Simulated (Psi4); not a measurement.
**C2H4O2 (glycolaldehyde) at PBE0/def2-SVPD**

What is the vertical electron affinity of C2H4O2 (glycolaldehyde) at PBE0/def2-SVPD? 

The results are computed with Psi4 1.11.

4 further runs of the same task are left out: 2 that didn't finish, 2 set aside as unsound or not needed.

**What is known from experiment.**

Glycolaldehyde, HOCH₂–CHO, is held in its most stable form by an internal hydrogen bond from the hydroxyl group to the carbonyl oxygen, which closes a five-membered ring with a planar heavy-atom frame.

The geometry is probed most sharply by the rotational constants of four deuterated species, obtained by submillimetre-wave spectroscopy of the gas at room temperature and about 1.5 Pa. In the ground vibrational state, A, B and C are 17490.682, 6499.726 and 4882.948 MHz for CH₂OD–CHO; 16987.804, 6385.431 and 4843.812 MHz for CHDOH–CHO; 17150.997, 6362.875 and 4778.922 MHz for CH₂OH–CDO; and 15862.454, 6233.231 and 4663.584 MHz for CHDOH–CDO [1]. The fit uncertainties are about 0.0002 MHz or less [1]. The differences between the sets are isotopic, so each must be compared with a calculation using the matching masses. In the CHD species, either position of the deuterium gives the same constants, since the two forms are mirror images. Vibrational averaging separates all these constants from equilibrium ones by far more than the fit uncertainties, typically by up to about 1%.

The charge distribution is represented by a total dipole moment of 2.34 ± 0.01 D for the monomer, a microwave value quoted from earlier work [2].

The hydrogen bond shows directly in the O–H stretching fundamental, at 3549 cm⁻¹ in the infrared spectrum of the monomer cooled in a supersonic helium expansion [2]. At low concentration this is the only peak seen in that region, dimer peaks appearing at lower wavenumber as the concentration rises [2]. Anharmonicity places the fundamental roughly 5% below a harmonic wavenumber.

The soft motions of the ring are known from microwave estimates, also quoted from earlier work: 195 ± 30 cm⁻¹ for the puckering mode ν₁₈ (A″), 260 ± 40 cm⁻¹ for the hydrogen-bond breathing mode ν₁₂ (A′), and about 313 cm⁻¹ for ν₁₇ (A″), the mode closest to a hydrogen-bond libration [2]. The error ranges of the first two just overlap.

Sources

[1] "The submillimeter spectrum of deuterated glycolaldehydes" (2012, arXiv:1203.0899)
[2] "Molecular Recognition in Glycolaldehyde, the Simplest Sugar: Two Isolated Hydrogen Bonds Win Over One Cooperative Pair" (2012, doi:10.1002/open.201200031)

The runs below aren't set against these values.

## Step 1: The molecule

C2H4O2: 8 atoms, total charge 0, spin state singlet. SMILES: `O=CCO`. Geometry: relaxed at PBE0-D4/def2-TZVP. This is one conformer, not always the lowest.

Bond lengths: O1–C2 1.203 Å, C2–C3 1.497 Å, C3–O4 1.387 Å, C2–H5 1.108 Å, C3–H6 1.102 Å, C3–H7 1.102 Å, O4–H8 0.969 Å. Angles: O1–C2–C3 121.7°, C2–C3–O4 112.2°, O1–C2–H5 121.6°, C3–C2–H5 116.7°, C2–C3–H6 107.5°, C2–C3–H7 107.6°, O4–C3–H6 111.6°, O4–C3–H7 111.6°, C3–O4–H8 105.9°, H6–C3–H7 106.0°.

## Step 2: Energy and gradient at PBE0/def2-SVPD

Input file calc.py:

```python
import psi4

psi4.set_memory('1600 MB')
psi4.set_num_threads(1)
psi4.set_output_file('run.log', False)

mol = psi4.geometry("""
O     -0.677400    -0.184900    -1.577900
C      0.186000     0.292000    -0.889600
C      0.244700     0.041200     0.584700
O     -0.787900    -0.777200     1.017500
H      0.977600     0.938900    -1.315800
H      1.230800    -0.397100     0.808100
H      0.225200     1.020400     1.089600
H     -1.306900    -0.990500     0.227600
symmetry c1
""")

options = {'basis': 'def2-SVPD', 'puream': True, 'e_convergence': 1e-09, 'd_convergence': 1e-08, 'scf_type': 'pk', 'dft_radial_points': 99, 'dft_spherical_points': 590}
psi4.set_options(options)

result, w = psi4.gradient('pbe0', molecule=mol, return_wfn=True)
psi4.oeprop(w, 'MAYER_INDICES', 'DIPOLE', 'LOWDIN_CHARGES')
print('gradient / Eh bohr^-1')
print(result.np.round(6))
print(f'energy = {w.energy():.10f} Eh')
for k, v in sorted(psi4.core.scalar_variables().items()):
    print(f'{k:45s} {v:18.10f}')
```

Launch:

```bash
$ python calc.py
```

run.log:

```text
[...]
  Running in c1 symmetry.
[...]
  Nuclear repulsion =  120.277890897721292
[...]
  Multiplicity = 1
[...]
  Nalpha       = 16
  Nbeta        = 16
[...]
    Number of basis functions: 118
[...]
   @RKS iter   1:  -228.42589046825461   -2.28403e-01   6.01070e-03 ADIIS/DIIS
[...]
   @RKS iter  11:  -228.64032148163352   -2.29079e-11   8.61820e-09 DIIS
[...]
    Orbital Energies [Eh]
    ---------------------
    Doubly Occupied:
       1A    -19.247581     2A    -19.230781     3A    -10.347648
       4A    -10.306336     5A     -1.108223     6A     -1.056687
       7A     -0.766360     8A     -0.619509     9A     -0.558175
      10A     -0.515418    11A     -0.507746    12A     -0.459734
      13A     -0.417666    14A     -0.389534    15A     -0.310052
      16A     -0.304346
[...]
  @RKS Final Energy:  -228.64032148163352
   => Energetics <=
    Nuclear Repulsion Energy =            120.2778908977212922
    One-Electron Energy =                -549.7286609180670212
    Two-Electron Energy =                 222.9742926661677700
    DFT Exchange-Correlation Energy =     -22.1638441274555902
    Empirical Dispersion Energy =           0.0000000000000000
    VV10 Nonlocal Energy =                  0.0000000000000000
    Total Energy =                       -228.6403214816335208
[...]
  -Total Gradient:
     Atom            X                  Y                   Z
    ------   -----------------  -----------------  -----------------
       1        0.004168620362     0.002362827465     0.003030168725
       2       -0.000965363124    -0.000156898430    -0.002710434310
       3        0.004277056542     0.003080588873     0.000071442485
       4       -0.001588737552    -0.001362957095     0.001235719199
       5       -0.003242348284    -0.002623005400     0.001642246702
       6       -0.003975258254     0.001391127898    -0.001101734487
       7       -0.000288550939    -0.003827701435    -0.002152716431
       8        0.001615465449     0.001136166732    -0.000012532026
[...]
 Multipole Moments:
 ------------------------------------------------------------------------------------
     Multipole            Electronic (a.u.)      Nuclear  (a.u.)        Total (a.u.)
 ------------------------------------------------------------------------------------
 L = 1.  Multiply by 2.5417464519 to convert [e a0] to [Debye]
 Dipole X            :         -1.3018775            2.1223770            0.8204995
 Dipole Y            :         -0.6378905            1.2086833            0.5707928
 Dipole Z            :         -1.4401815            1.4957026            0.0555211
 Magnitude           :                                                    1.0010527
[...]
```

The script printed:

```text
gradient / Eh bohr^-1
[[ 4.169e-03  2.363e-03  3.030e-03]
 [-9.650e-04 -1.570e-04 -2.710e-03]
 [ 4.277e-03  3.081e-03  7.100e-05]
 [-1.589e-03 -1.363e-03  1.236e-03]
 [-3.242e-03 -2.623e-03  1.642e-03]
 [-3.975e-03  1.391e-03 -1.102e-03]
 [-2.890e-04 -3.828e-03 -2.153e-03]
 [ 1.615e-03  1.136e-03 -1.300e-05]]
energy = -228.6403214816 Eh
CURRENT ENERGY                                   -228.6403214816
CURRENT REFERENCE ENERGY                         -228.6403214816
DD SOLVATION ENERGY                                 0.0000000000
DFT FUNCTIONAL TOTAL ENERGY                      -228.6403214816
DFT TOTAL ENERGY                                 -228.6403214816
DFT VV10 ENERGY                                     0.0000000000
DFT XC ENERGY                                     -22.1638441275
GRID ELECTRONS ALPHA                               15.9999999067
GRID ELECTRONS BETA                                15.9999999067
GRID ELECTRONS TOTAL                               31.9999998134
NUCLEAR REPULSION ENERGY                          120.2778908977
ONE-ELECTRON ENERGY                              -549.7286609181
PCM POLARIZATION ENERGY                             0.0000000000
PE ENERGY                                           0.0000000000
SCF ITERATION ENERGY                             -228.6403214816
SCF ITERATIONS                                     11.0000000000
SCF TOTAL ENERGY                                 -228.6403214816
TWO-ELECTRON ENERGY                               222.9742926662
XC GRID RADIAL POINTS                              99.0000000000
XC GRID SPHERICAL POINTS                          590.0000000000
XC GRID TOTAL POINTS                           445023.0000000000
```

Wall time 51 s (1 thread of Intel Xeon Platinum 8259CL at 2.50GHz (Skylake/Cascade Lake), shared host); peak memory 0.71 GiB.

## Step 3: The doublet anion, same level

Input file c2h4o2.json:

```json
{
  "schema_name": "qcschema_input",
  "schema_version": 1,
  "molecule": {
    "schema_name": "qcschema_molecule",
    "schema_version": 2,
    "symbols": ["O", "C", "C", "O", "H", "H", "H", "H"],
    "geometry": [-1.28010048, -0.34941036, -2.98179885, 0.35148906, 0.55180003, -1.68110036, 0.46241598, 0.07785672, 1.10492287, -1.48891521, -1.46869514, 1.92279633, 1.84739626, 1.77426386, -2.48650163, 2.32587491, -0.75041024, 1.52708768, 0.42556632, 1.92827654, 2.05904559, -2.46968307, -1.87177373, 0.43010167],
    "molecular_charge": -1,
    "molecular_multiplicity": 2,
    "fix_symmetry": "c1"
  },
  "driver": "gradient",
  "model": {
    "method": "pbe0",
    "basis": "def2-SVPD"
  },
  "keywords": {
    "reference": "uks",
    "puream": true,
    "e_convergence": 1e-09,
    "d_convergence": 1e-08,
    "scf_type": "pk",
    "dft_radial_points": 99,
    "dft_spherical_points": 590,
    "maxiter": 200
  }
}
```

Launch:

```bash
$ psi4 --qcschema c2h4o2.json -n 1 --memory 1600MB
```

stdout (excerpt; [...] marks lines left out):

```text
[...]
  Running in c1 symmetry.
[...]
  Nuclear repulsion =  120.277890991645947
[...]
  Multiplicity = 2
[...]
  Nalpha       = 17
  Nbeta        = 16
[...]
    Number of basis functions: 118
[...]
   @UKS iter   1:  -228.20504455434670   -7.55741e-03   7.57166e-03 ADIIS/DIIS
[...]
   @UKS iter  15:  -228.60029615349879   -2.06910e-11   7.35415e-09 DIIS
[...]
   @S^2 Observed:                7.547361281E-01
[...]
  @UKS Final Energy:  -228.60029615349879
   => Energetics <=
    Nuclear Repulsion Energy =            120.2778909916459469
    One-Electron Energy =                -557.8037004882030487
    Two-Electron Energy =                 231.3302372667186262
    DFT Exchange-Correlation Energy =     -22.4047239236603133
    Empirical Dispersion Energy =           0.0000000000000000
    VV10 Nonlocal Energy =                  0.0000000000000000
    Total Energy =                       -228.6002961534987890
[...]
 Multipole Moments:
 ------------------------------------------------------------------------------------
     Multipole            Electronic (a.u.)      Nuclear  (a.u.)        Total (a.u.)
 ------------------------------------------------------------------------------------
 L = 1.  Multiply by 2.5417464519 to convert [e a0] to [Debye]
 Dipole X            :         -1.9933281            2.1223770            0.1290489
 Dipole Y            :         -1.2817024            1.2086833           -0.0730191
 Dipole Z            :         -0.6664069            1.4957026            0.8292958
 Magnitude           :                                                    0.8424470
[...]
  -Total Gradient:
     Atom            X                  Y                   Z
    ------   -----------------  -----------------  -----------------
       1        0.109526966976     0.062112627764     0.079458381085
       2       -0.089315944942    -0.051734246026    -0.059697503207
       3       -0.011347741745    -0.010064429171     0.010381335210
       4        0.007425080717     0.007773407198    -0.012623749931
       5       -0.008364171060    -0.005648297018    -0.001433756287
       6       -0.007350701676     0.007654202070    -0.011949145955
       7        0.002290247155    -0.005962632940    -0.014615589623
       8       -0.002862914956    -0.004130709009     0.010483102258
[...]
```

The result, in JSON:

```text
{
 "driver": "gradient",
 "model": {
  "method": "pbe0",
  "basis": "def2-SVPD"
 },
 "success": true,
 "return_result": [0.10952696697611969, 0.06211262776411605, 0.07945838108534961, -0.08931594494249516, -0.05173424602588387, -0.059697503206847455, -0.011347741745038513, -0.010064429171024701, 0.010381335210216142, 0.007425080716944431, 0.007773407197834377, -0.01262374993117199, -0.008364171059991793, -0.005648297018419179, -0.001433756286823254, -0.007350701675681248, 0.007654202070303193, -0.011949145954580496, 0.0022902471553154467, -0.005962632940057805, -0.014615589622725134, -0.0028629149564873835, -0.004130709009341482, 0.010483102258269789],
 "properties": {
  "calcinfo_nbasis": 118,
  "calcinfo_nmo": 118,
  "calcinfo_nalpha": 17,
  "calcinfo_nbeta": 16,
  "calcinfo_natom": 8,
  "nuclear_repulsion_energy": 120.27789099164595,
  "return_energy": -228.6002961534988,
  "return_gradient": [0.10952696697611969, 0.06211262776411605, 0.07945838108534961, -0.08931594494249516, -0.05173424602588387, -0.059697503206847455, -0.011347741745038513, -0.010064429171024701, 0.010381335210216142, 0.007425080716944431, 0.007773407197834377, -0.01262374993117199, -0.008364171059991793, -0.005648297018419179, -0.001433756286823254, -0.007350701675681248, 0.007654202070303193, -0.011949145954580496, 0.0022902471553154467, -0.005962632940057805, -0.014615589622725134, -0.0028629149564873835, -0.004130709009341482, 0.010483102258269789],
  "scf_one_electron_energy": -557.803700488203,
  "scf_two_electron_energy": 231.33023726671863,
  "scf_xc_energy": -22.404723923660313,
  "scf_dipole_moment": [0.12904890914945977, -0.07301912110886222, 0.829295770484181],
  "scf_total_energy": -228.6002961534988,
  "scf_total_gradient": [0.10952696697611969, 0.06211262776411605, 0.07945838108534961, -0.08931594494249516, -0.05173424602588387, -0.059697503206847455, -0.011347741745038513, -0.010064429171024701, 0.010381335210216142, 0.007425080716944431, 0.007773407197834377, -0.01262374993117199, -0.008364171059991793, -0.005648297018419179, -0.001433756286823254, -0.007350701675681248, 0.007654202070303193, -0.011949145954580496, 0.0022902471553154467, -0.005962632940057805, -0.014615589622725134, -0.0028629149564873835, -0.004130709009341482, 0.010483102258269789],
  "scf_iterations": 15
 }
}
```

It took 88 s on 1 thread of Intel Xeon Platinum 8259CL at 2.50GHz (Skylake/Cascade Lake), shared host; peak memory 0.71 GiB.

## Step 4: Outcome

Level: PBE0/def2-SVPD.

```
                                         quantity          value
                     singlet C2H4O2: total energy  -228.64032 Eh
                    singlet C2H4O2: dipole moment         2.54 D
                      singlet C2H4O2: HOMO energy       -8.28 eV
                      singlet C2H4O2: LUMO energy       -1.25 eV
                    singlet C2H4O2: HOMO–LUMO gap        7.04 eV
         singlet C2H4O2: largest force on an atom     0.292 eV/Å
                      doublet anion: total energy  -228.60030 Eh
doublet anion: HOMO energy (highest over α and β)        3.39 eV
 doublet anion: LUMO energy (lowest over α and β)        5.13 eV
                              doublet anion: ⟨S²⟩          0.755
          doublet anion: largest force on an atom     7.656 eV/Å
vertical electron affinity (to the doublet anion)      -1.089 eV
```

In words: The anion lies 1.09 eV (105 kJ/mol) above the neutral: the electron isn't bound at this level, and such a value depends on the basis. The largest force (singlet C2H4O2) is 0.29 eV/Å: the shape isn't a stationary point for this species at this level. The HOMO (doublet anion) lies at positive energy, 3.39 eV; only total energies tell whether the electron is bound.
